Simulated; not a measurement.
Task: GeS in space group Pnma (No. 62; Ge on 4c, S on 4c) is relaxed with PBE (plane waves, PAW). What lattice parameters of the conventional cell result?

Result: a = 10.791 Å, b = 3.667 Å, c = 4.458 Å.

Task: Give the free coordinates with the occupied sites.

Result: In one choice of origin and axes:

```json
[
 {"atom": "Ge", "site": "4c", "symmetry": ".m.", "x": "0.3739", "y": "0.2500", "z": "0.1348"},
 {"atom": "S", "site": "4c", "symmetry": ".m.", "x": "0.1530", "y": "0.2500", "z": "0.9968"}
]
```

Task: Is it a metal or does it have a gap at this level?

Result: A gap of 1.24 eV, direct.

Measured, for comparison: gap (eV) 1.65 [room temperature; as given in M. J. van Setten, M. Giantomassi, X. Gonze et al., Physical review. B. (2017), arXiv:1709.07349] against 1.24 (no spin–orbit coupling). The calculation is for a static lattice.

The PBE relaxation kept the symmetry of its start. A crystal of weakly bound layers computed without a dispersion correction: the cell and the soft elastic constants depend strongly on that. Scalar-relativistic: spin–orbit coupling is off unless named, which matters more the heavier the elements.

Potentials: the earlier of the program's two PAW sets.
